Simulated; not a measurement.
**CH3SSi (doublet): relaxing a cheap start**

Where does this start of CH3SSi (doublet) end when it is relaxed?

The runs use an electronic-structure code, Gaussian basis; UKS PBE0/def2-SVP.

24 further runs of the same task are left out: 4 that didn't finish, 20 set aside as unsound or not needed.

### 1 Where the work starts

6 atoms, charge 0, spin multiplicity 2.

Atoms are counted from 1 here; the program's logs count them from 0.

Bond lengths: C1–S2 1.743 Å, C1–H4 1.131 Å, C1–H5 1.126 Å, C1–H6 1.100 Å, S2–Si3 2.149 Å. Angles: S2–C1–H4 111.0°, S2–C1–H5 113.7°, S2–C1–H6 114.3°, H4–C1–H5 102.7°, H4–C1–H6 106.4°, H5–C1–H6 107.9°, C1–S2–Si3 103.4°.

Coordinates:

```xyz
6
CH3SSi
C    -0.1636    0.7762   -0.5202
S     0.9916   -0.4874   -0.8475
Si    0.2616   -2.1438    0.3101
H     0.0422    1.6880   -1.1565
H    -1.2193    0.5086   -0.8054
H    -0.1723    1.1220    0.5235
```

The start is a generated structure. Sticks and bond lists go by distance. 

### 2 The run

The input, in.yaml:

```yaml
crystal:
  periodic: [false, false, false]
  atoms:
    - {symbol: C, position_ang: [-0.163600, 0.776200, -0.520200]}
    - {symbol: S, position_ang: [0.991600, -0.487400, -0.847500]}
    - {symbol: Si, position_ang: [0.261600, -2.143800, 0.310100]}
    - {symbol: H, position_ang: [0.042200, 1.688000, -1.156500]}
    - {symbol: H, position_ang: [-1.219300, 0.508600, -0.805400]}
    - {symbol: H, position_ang: [-0.172300, 1.122000, 0.523500]}
basis:
  gaussian: {orbitals: def2-SVP}
magnetization: {spin_polarized: true, initial_magnetization: 1}
hamiltonian: {xc: pbe0}
relax: {f_tol: 0.01, max_steps: 150}
```

Run with:

```
> dft run in.yaml --threads 1 --pin off --events-out ev --progress --plain --max-ram 16896MiB --backend cuda --devices 0, --max-vram 18GiB
```

The program printed:

```text
Functional definition: PBE0
  name "PBE0"
  cite "Adamo & Barone, J. Chem. Phys. 110, 6158 (1999) doi:10.1063/1.478522"
  cite "Perdew, Burke & Ernzerhof, Phys. Rev. Lett. 77, 3865 (1996) doi:10.1103/PhysRevLett.77.3865"
  parent pbe
  parameter a = 0.25
  parameter kappa = 0.804
  parameter beta = 0.06672455060314922
  exchange = (1 - a)*pbe_x(kappa = kappa, mu = beta*pi^2/3) + a*exact_x
  correlation = pbe_c(beta = beta)
676 factors; integrals over basis functions are off by at most 3.6e-4 eV
mean field evaluation 1: about -19779.2923 eV, gradient 2.4e1 eV
mean field evaluation 2: about -19776.2540 eV, gradient 3.2e1 eV
mean field evaluation 4: about -19782.4000 eV, gradient 1.8e0 eV
mean field evaluation 8: about -19782.4320 eV, gradient 7.2e-2 eV
mean field evaluation 16: about -19782.4321 eV, gradient 9.4e-5 eV
mean field -19782.43214979 eV, -726.9909724906 hartree, gradient 1.4e-5 eV, S^2 0.757491; 2 other end points of the search recorded, 0 dependent functions left out
the calculation of the forces begins
reference -19782.43217254 eV, -726.9909733267 hartree; 20, 19 occupied and 45, 46 virtual orbitals, 676 factors
relax step   1: F+E_penalty+E_count = -19782.43214979 eV  Δ(F+E_penalty+E_count) = +0.000e0 eV  max|allowed force component| = 2.315e0 eV/Å  Δτ_max = 0.0000 Å  (47 SCF iters, accepted)
these checks for a lower state are left out or cut short: starts, cluster_reference, orbital_swaps, neighbouring_geometries, increment
676 factors; integrals over basis functions are off by at most 3.3e-4 eV
mean field evaluation 32: about -19782.5442 eV, gradient 3.6e-4 eV
mean field -19782.54422278 eV, -726.9950910969 hartree, gradient 1.2e-5 eV, S^2 0.757390; 0 other end points of the search recorded, 0 dependent functions left out
the calculation of the forces begins
reference -19782.54424575 eV, -726.9950919412 hartree; 20, 19 occupied and 45, 46 virtual orbitals, 676 factors
relax step   2: F+E_penalty+E_count = -19782.54422278 eV  Δ(F+E_penalty+E_count) = -1.121e-1 eV  max|allowed force component| = 1.186e0 eV/Å  Δτ_max = 0.0892 Å  (39 SCF iters, accepted)
these checks for a lower state are left out or cut short: starts, cluster_reference, orbital_swaps, neighbouring_geometries, increment
676 factors; integrals over basis functions are off by at most 3.4e-4 eV
mean field -19782.58330235 eV, -726.9965272447 hartree, gradient 3.1e-5 eV, S^2 0.757331; 0 other end points of the search recorded, 0 dependent functions left out
the calculation of the forces begins
reference -19782.58332539 eV, -726.9965280916 hartree; 20, 19 occupied and 45, 46 virtual orbitals, 676 factors
relax step   3: F+E_penalty+E_count = -19782.58330235 eV  Δ(F+E_penalty+E_count) = -3.908e-2 eV  max|allowed force component| = 3.211e-1 eV/Å  Δτ_max = 0.0304 Å  (36 SCF iters, accepted)
these checks for a lower state are left out or cut short: starts, cluster_reference, orbital_swaps, neighbouring_geometries, increment
676 factors; integrals over basis functions are off by at most 3.4e-4 eV
mean field -19782.58732744 eV, -726.9966751641 hartree, gradient 2.9e-5 eV, S^2 0.757381; 0 other end points of the search recorded, 0 dependent functions left out
the calculation of the forces begins
reference -19782.58735048 eV, -726.9966760108 hartree; 20, 19 occupied and 45, 46 virtual orbitals, 676 factors
relax step   4: F+E_penalty+E_count = -19782.58732744 eV  Δ(F+E_penalty+E_count) = -4.025e-3 eV  max|allowed force component| = 2.561e-2 eV/Å  Δτ_max = 0.0100 Å  (36 SCF iters, accepted)
these checks for a lower state are left out or cut short: starts, cluster_reference, orbital_swaps, neighbouring_geometries, increment
676 factors; integrals over basis functions are off by at most 3.4e-4 eV
mean field -19782.58750341 eV, -726.9966816310 hartree, gradient 2.7e-5 eV, S^2 0.757382; 0 other end points of the search recorded, 0 dependent functions left out
the calculation of the forces begins
reference -19782.58752643 eV, -726.9966824770 hartree; 20, 19 occupied and 45, 46 virtual orbitals, 676 factors
relax step   5: F+E_penalty+E_count = -19782.58750341 eV  Δ(F+E_penalty+E_count) = -1.760e-4 eV  max|allowed force component| = 8.642e-3 eV/Å  Δτ_max = 0.0083 Å  (34 SCF iters, accepted)
these checks for a lower state are left out or cut short: starts, cluster_reference, orbital_swaps, neighbouring_geometries, increment
676 factors; integrals over basis functions are off by at most 3.4e-4 eV
mean field -19782.58753411 eV, -726.9966827593 hartree, gradient 2.2e-5 eV, S^2 0.757383; 0 other end points of the search recorded, 0 dependent functions left out
the calculation of the forces begins
reference -19782.58755713 eV, -726.9966836051 hartree; 20, 19 occupied and 45, 46 virtual orbitals, 676 factors
relax step   6: F+E_penalty+E_count = -19782.58753411 eV  Δ(F+E_penalty+E_count) = -3.070e-5 eV  max|allowed force component| = 4.744e-3 eV/Å  Δτ_max = 0.0026 Å  (31 SCF iters, accepted)
these checks for a lower state are left out or cut short: starts, cluster_reference, orbital_swaps, neighbouring_geometries, increment
676 factors; integrals over basis functions are off by at most 3.4e-4 eV
mean field evaluation 64: about -19782.5780 eV, gradient 6.7e-3 eV
mean field -19782.58771710 eV, -726.9966894838 hartree, gradient 2.7e-5 eV, S^2 0.757388; 0 other end points of the search recorded, 0 dependent functions left out
the calculation of the forces begins
reference -19782.58774010 eV, -726.9966903289 hartree; 20, 19 occupied and 45, 46 virtual orbitals, 676 factors
relax step   7: F+E_penalty+E_count = -19782.58771710 eV  Δ(F+E_penalty+E_count) = -1.830e-4 eV  max|allowed force component| = 1.991e-2 eV/Å  Δτ_max = 0.0192 Å  (38 SCF iters, accepted)
these checks for a lower state are left out or cut short: starts, cluster_reference, orbital_swaps, neighbouring_geometries, increment
676 factors; integrals over basis functions are off by at most 3.4e-4 eV
mean field -19782.58417063 eV, -726.9965591534 hartree, gradient 2.0e-5 eV, S^2 0.757464; 0 other end points of the search recorded, 0 dependent functions left out
the calculation of the forces begins
reference -19782.58419351 eV, -726.9965599945 hartree; 20, 19 occupied and 45, 46 virtual orbitals, 676 factors
relax step   8: F+E_penalty+E_count = -19782.58417063 eV  Δ(F+E_penalty+E_count) = +3.546e-3 eV  max|allowed force component| = 2.362e-1 eV/Å  Δτ_max = 0.1202 Å  (43 SCF iters, rejected (line search))
these checks for a lower state are left out or cut short: starts, cluster_reference, orbital_swaps, neighbouring_geometries, increment
676 factors; integrals over basis functions are off by at most 3.3e-4 eV
mean field -19782.58859282 eV, -726.9967216660 hartree, gradient 1.6e-5 eV, S^2 0.757387; 0 other end points of the search recorded, 0 dependent functions left out
the calculation of the forces begins
reference -19782.58861578 eV, -726.9967225097 hartree; 20, 19 occupied and 45, 46 virtual orbitals, 676 factors
relax step   9: F+E_penalty+E_count = -19782.58859282 eV  Δ(F+E_penalty+E_count) = -8.757e-4 eV  max|allowed force component| = 1.266e-2 eV/Å  Δτ_max = 0.0437 Å  (36 SCF iters, accepted)
these checks for a lower state are left out or cut short: starts, cluster_reference, orbital_swaps, neighbouring_geometries, increment
676 factors; integrals over basis functions are off by at most 3.4e-4 eV
mean field evaluation 96: about -19782.5893 eV, gradient 2.7e-5 eV
mean field -19782.58931198 eV, -726.9967480947 hartree, gradient 2.7e-5 eV, S^2 0.757413; 0 other end points of the search recorded, 0 dependent functions left out
the calculation of the forces begins
reference -19782.58933487 eV, -726.9967489357 hartree; 20, 19 occupied and 45, 46 virtual orbitals, 676 factors
relax step  10: F+E_penalty+E_count = -19782.58931198 eV  Δ(F+E_penalty+E_count) = -7.192e-4 eV  max|allowed force component| = 8.843e-2 eV/Å  Δτ_max = 0.0567 Å  (37 SCF iters, accepted)
these checks for a lower state are left out or cut short: starts, cluster_reference, orbital_swaps, neighbouring_geometries, increment
676 factors; integrals over basis functions are off by at most 3.4e-4 eV
mean field -19782.59033070 eV, -726.9967855319 hartree, gradient 1.3e-5 eV, S^2 0.757414; 0 other end points of the search recorded, 0 dependent functions left out
the calculation of the forces begins
reference -19782.59035359 eV, -726.9967863730 hartree; 20, 19 occupied and 45, 46 virtual orbitals, 676 factors
relax step  11: F+E_penalty+E_count = -19782.59033070 eV  Δ(F+E_penalty+E_count) = -1.019e-3 eV  max|allowed force component| = 8.481e-2 eV/Å  Δτ_max = 0.0276 Å  (37 SCF iters, accepted)
these checks for a lower state are left out or cut short: starts, cluster_reference, orbital_swaps, neighbouring_geometries, increment
676 factors; integrals over basis functions are off by at most 3.6e-4 eV
mean field -19782.58218734 eV, -726.9964862688 hartree, gradient 1.2e-5 eV, S^2 0.757552; 0 other end points of the search recorded, 0 dependent functions left out
the calculation of the forces begins
reference -19782.58221022 eV, -726.9964871097 hartree; 20, 19 occupied and 45, 46 virtual orbitals, 676 factors
relax step  12: F+E_penalty+E_count = -19782.58218734 eV  Δ(F+E_penalty+E_count) = +8.143e-3 eV  max|allowed force component| = 4.544e-1 eV/Å  Δτ_max = 0.1939 Å  (42 SCF iters, rejected (line search))
these checks for a lower state are left out or cut short: starts, cluster_reference, orbital_swaps, neighbouring_geometries, increment
676 factors; integrals over basis functions are off by at most 3.4e-4 eV
mean field -19782.59437494 eV, -726.9969341548 hartree, gradient 2.5e-5 eV, S^2 0.757391; 0 other end points of the search recorded, 0 dependent functions left out
the calculation of the forces begins
reference -19782.59439788 eV, -726.9969349979 hartree; 20, 19 occupied and 45, 46 virtual orbitals, 676 factors
relax step  13: F+E_penalty+E_count = -19782.59437494 eV  Δ(F+E_penalty+E_count) = -4.044e-3 eV  max|allowed force component| = 1.300e-1 eV/Å  Δτ_max = 0.0965 Å  (37 SCF iters, accepted)
these checks for a lower state are left out or cut short: starts, cluster_reference, orbital_swaps, neighbouring_geometries, increment
676 factors; integrals over basis functions are off by at most 3.5e-4 eV
mean field -19782.59640463 eV, -726.9970087446 hartree, gradient 1.7e-5 eV, S^2 0.757445; 0 other end points of the search recorded, 0 dependent functions left out
the calculation of the forces begins
reference -19782.59642750 eV, -726.9970095853 hartree; 20, 19 occupied and 45, 46 virtual orbitals, 676 factors
relax step  14: F+E_penalty+E_count = -19782.59640463 eV  Δ(F+E_penalty+E_count) = -2.030e-3 eV  max|allowed force component| = 1.703e-1 eV/Å  Δτ_max = 0.0968 Å  (39 SCF iters, accepted)
these checks for a lower state are left out or cut short: starts, cluster_reference, orbital_swaps, neighbouring_geometries, increment
676 factors; integrals over basis functions are off by at most 3.5e-4 eV
mean field evaluation 128: about -19782.5293 eV, gradient 2.4e0 eV
mean field -19782.59822877 eV, -726.9970757807 hartree, gradient 2.0e-5 eV, S^2 0.757456; 0 other end points of the search recorded, 0 dependent functions left out
the calculation of the forces begins
reference -19782.59825167 eV, -726.9970766222 hartree; 20, 19 occupied and 45, 46 virtual orbitals, 676 factors
relax step  15: F+E_penalty+E_count = -19782.59822877 eV  Δ(F+E_penalty+E_count) = -1.824e-3 eV  max|allowed force component| = 2.106e-1 eV/Å  Δτ_max = 0.0705 Å  (37 SCF iters, accepted)
these checks for a lower state are left out or cut short: starts, cluster_reference, orbital_swaps, neighbouring_geometries, increment
676 factors; integrals over basis functions are off by at most 3.5e-4 eV
mean field -19782.60265215 eV, -726.9972383369 hartree, gradient 1.9e-5 eV, S^2 0.757402; 0 other end points of the search recorded, 0 dependent functions left out
the calculation of the forces begins
reference -19782.60267502 eV, -726.9972391771 hartree; 20, 19 occupied and 45, 46 virtual orbitals, 676 factors
relax step  16: F+E_penalty+E_count = -19782.60265215 eV  Δ(F+E_penalty+E_count) = -4.423e-3 eV  max|allowed force component| = 1.358e-2 eV/Å  Δτ_max = 0.0624 Å  (36 SCF iters, accepted)
these checks for a lower state are left out or cut short: starts, cluster_reference, orbital_swaps, neighbouring_geometries, increment
676 factors; integrals over basis functions are off by at most 3.5e-4 eV
mean field -19782.60050278 eV, -726.9971593491 hartree, gradient 1.9e-5 eV, S^2 0.757394; 0 other end points of the search recorded, 0 dependent functions left out
the calculation of the forces begins
reference -19782.60052569 eV, -726.9971601907 hartree; 20, 19 occupied and 45, 46 virtual orbitals, 676 factors
relax step  17: F+E_penalty+E_count = -19782.60050278 eV  Δ(F+E_penalty+E_count) = +2.149e-3 eV  max|allowed force component| = 1.726e-1 eV/Å  Δτ_max = 0.0454 Å  (37 SCF iters, rejected (line search))
these checks for a lower state are left out or cut short: starts, cluster_reference, orbital_swaps, neighbouring_geometries, increment
676 factors; integrals over basis functions are off by at most 3.5e-4 eV
mean field -19782.60306476 eV, -726.9972534999 hartree, gradient 2.6e-5 eV, S^2 0.757401; 0 other end points of the search recorded, 0 dependent functions left out
the calculation of the forces begins
reference -19782.60308763 eV, -726.9972543405 hartree; 20, 19 occupied and 45, 46 virtual orbitals, 676 factors
relax step  18: F+E_penalty+E_count = -19782.60306476 eV  Δ(F+E_penalty+E_count) = -4.126e-4 eV  max|allowed force component| = 5.058e-3 eV/Å  Δτ_max = 0.0227 Å  (36 SCF iters, accepted)
these checks for a lower state are left out or cut short: starts, cluster_reference, orbital_swaps, neighbouring_geometries, increment
676 factors; integrals over basis functions are off by at most 3.5e-4 eV
mean field evaluation 160: about -19782.6032 eV, gradient 7.7e-2 eV
mean field -19782.60339280 eV, -726.9972655553 hartree, gradient 1.8e-5 eV, S^2 0.757409; 0 other end points of the search recorded, 0 dependent functions left out
the calculation of the forces begins
reference -19782.60341565 eV, -726.9972663950 hartree; 20, 19 occupied and 45, 46 virtual orbitals, 676 factors
relax step  19: F+E_penalty+E_count = -19782.60339280 eV  Δ(F+E_penalty+E_count) = -3.280e-4 eV  max|allowed force component| = 3.715e-2 eV/Å  Δτ_max = 0.0593 Å  (36 SCF iters, accepted)
these checks for a lower state are left out or cut short: starts, cluster_reference, orbital_swaps, neighbouring_geometries, increment
676 factors; integrals over basis functions are off by at most 3.5e-4 eV
mean field -19782.60347544 eV, -726.9972685923 hartree, gradient 1.5e-5 eV, S^2 0.757400; 0 other end points of the search recorded, 0 dependent functions left out
the calculation of the forces begins
reference -19782.60349830 eV, -726.9972694323 hartree; 20, 19 occupied and 45, 46 virtual orbitals, 676 factors
relax step  20: F+E_penalty+E_count = -19782.60347544 eV  Δ(F+E_penalty+E_count) = -8.264e-5 eV  max|allowed force component| = 8.287e-3 eV/Å  Δτ_max = 0.0062 Å  (33 SCF iters, accepted)
676 factors; integrals over basis functions are off by at most 3.5e-4 eV
mean field evaluation 192: about -19782.5258 eV, gradient 1.0e0 eV
mean field -19782.60347544 eV, -726.9972685923 hartree, gradient 1.5e-5 eV, S^2 0.757400; 3 other end points of the search recorded, 0 dependent functions left out
the calculation of the forces begins
reference -19782.60349830 eV, -726.9972694323 hartree; 20, 19 occupied and 45, 46 virtual orbitals, 676 factors
Total energy: -19782.60349830 eV, -726.9972694323 hartree
Atom 0 at    -0.198966     0.852819    -0.469685 Å, force    -0.006070     0.008287    -0.003467 eV/Å
Atom 1 at     1.105701    -0.426073    -0.317850 Å, force    -0.000227    -0.004504     0.000043 eV/Å
Atom 2 at     0.177230    -2.307345    -0.208068 Å, force     0.000405     0.004266    -0.000684 eV/Å
Atom 3 at    -0.032310     1.410544    -1.401740 Å, force     0.002733    -0.002524     0.002985 eV/Å
Atom 4 at    -1.197291     0.394586    -0.482971 Å, force     0.003360    -0.003708     0.002847 eV/Å
Atom 5 at    -0.114164     1.539069     0.384315 Å, force    -0.000201    -0.001817    -0.001725 eV/Å
Dipole moment:    -0.229453     0.299143    -0.032412 e Å
```

Wall time 52 s (1 × NVIDIA H100 80GB HBM3 with 1 thread of AMD EPYC 7R13 (Zen 3), shared host); peak host memory 2.2 GiB.

The steps of the relaxation: (the energy doesn't fall at every step)

| step | energy from step 1 (eV) | largest force component (eV/Å) |
| --- | --- | --- |
| 1 | 0.0000 | 2.3153 |
| 2 | -0.1121 | 1.1856 |
| 3 | -0.1512 | 0.3211 |
| 4 | -0.1552 | 0.0256 |
| 5 | -0.1554 | 0.0086 |
| 6 | -0.1554 | 0.0047 |
| 7 | -0.1556 | 0.0199 |
| 8 | -0.1520 | 0.2362 |
| 9 | -0.1564 | 0.0127 |
| 10 | -0.1572 | 0.0884 |
| 11 | -0.1582 | 0.0848 |
| 12 | -0.1500 | 0.4544 |
| 13 | -0.1622 | 0.1300 |
| 14 | -0.1643 | 0.1703 |
| 15 | -0.1661 | 0.2106 |
| 16 | -0.1705 | 0.0136 |
| 17 | -0.1684 | 0.1726 |
| 18 | -0.1709 | 0.0051 |
| 19 | -0.1712 | 0.0372 |
| 20 | -0.1713 | 0.0083 |

The force was under the threshold of 0.01 eV/Å already at step 5, but the program went on to step 20.

Distances of close pairs at the start and the end, largest changes first:

| bond | before (Å) | after (Å) | change (Å) |
| --- | --- | --- | --- |
| C1–S2 | 1.743 | 1.833 | +0.090 |
| S2–Si3 | 2.149 | 2.101 | -0.048 |
| C1–H4 | 1.131 | 1.099 | -0.032 |
| C1–H5 | 1.126 | 1.099 | -0.027 |
| C1–H6 | 1.100 | 1.099 | -0.001 |

Mulliken charges at the end point, from the report:

| atom | value (e) |
| --- | --- |
| C1 | -0.17 |
| S2 | -0.21 |
| Si3 | 0.09 |
| H4 | 0.10 |
| H5 | 0.09 |
| H6 | 0.10 |

At the end: Bond lengths: C1–S2 1.833 Å, C1–H4 1.099 Å, C1–H5 1.099 Å, C1–H6 1.099 Å, S2–Si3 2.101 Å. Angles: S2–C1–H4 108.4°, S2–C1–H5 110.9°, S2–C1–H6 108.4°, H4–C1–H5 109.8°, H4–C1–H6 109.3°, H5–C1–H6 109.9°, C1–S2–Si3 108.3°.

### 3 Results

| quantity | value |
| --- | --- |
| steps | 20 |
| energy gained | 0.171 eV |
| shift from the start (rms) | 0.422 Å |
| total energy | -19782.6035 eV |
| dipole moment | 1.82 D |
| ⟨S²⟩ | 0.757 |

**Reading.** The bonds of the start are those of the end. C1–S2 went from 1.743 to 1.833 Å. No vibrations were run, so this is a stationary point, not a proven minimum, and this spin need not be the ground state's.
